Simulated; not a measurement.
1T (CdI2-type) SnS2, treated with r²SCAN-D4 (plane waves, PAW).

Settings: plane-wave cutoff 500 eV, 12×12×6 k mesh (along the axes of the cell as run), gaussian smearing 0.02 eV, scalar-relativistic PAW data made under PBE.

Computed at the level's own relaxed cell.

Problem. What does this level give for the volume per atom, equilibrium lattice constant a, lattice parameter c and band gap?

Solution. 
volume per atom: 23.26 Å³/atom
equilibrium lattice constant a: 3.663 Å
lattice parameter c: 6.006 Å
band gap: 1.81 eV (on the SCF k mesh)

Measured, for comparison: band gap 2.18 eV (temperature not stated, not corrected to a static lattice, indirect; as tabulated in Gonzalez and Oleynik (2016), arXiv:1609.04381); lattice constant a 3.646 Å (room temperature, not corrected to a static lattice, our sources range from 3.640 to 3.650; as tabulated in Lima et al. (2018), arXiv:1803.05430); lattice parameter c 5.893 Å (room temperature, not corrected to a static lattice; as tabulated in Lima et al. (2018), arXiv:1803.05430). Computed (rounded) less measured: lattice constant a +0.5 % (+0.4 % to +0.6 % over the range), lattice parameter c +1.9 %.

Spin–orbit coupling is not included.

Cost on a shared machine: very roughly 70 core-seconds.

The program is an electronic-structure code.
